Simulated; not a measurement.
Results of dielectric-dependent PBE hybrid (plane waves, PAW) for 1T (CdI2-type) ZrS2.

Run with plane-wave cutoff 460 eV, 9×9×6 k mesh (along the axes of the cell as run), Fermi–Dirac smearing 0.01 eV, scalar-relativistic PAW data made under PBE.

Cell (measured lattice):

Space group P-3m1 (No. 164); a = 3.662 Å, b = 3.662 Å, c = 5.813 Å, α = 90.00°, β = 90.00°, γ = 120.00°

```json
[
 {"atom": "Zr", "site": "1a", "symmetry": "-3m.", "x": "0.0000", "y": "0.0000", "z": "0.0000"},
 {"atom": "S", "site": "2d", "symmetry": "3m.", "x": "0.3333", "y": "0.6667", "z": "0.2469"}
]
```

Estimate the band gap and smallest direct gap on the k points sampled that the calculation returns.


- band gap: 1.46 eV
- smallest direct gap on the k points sampled: 2.12 eV

Measured, for comparison: band gap 1.7 eV (temperature not stated, no zero-point or thermal correction, fundamental, indirect, our sources range from 1.68 to 1.78; as tabulated in Rybak et al. (2022), arXiv:2210.12074).

Note: cell and atoms aren't relaxed at this level (largest force component 0.07 eV/Å, pressure 1.9 GPa).

Spin–orbit coupling is not included.

Static lattice: no zero-point or thermal effects.

The program is a quantum-chemistry and plane-wave code.
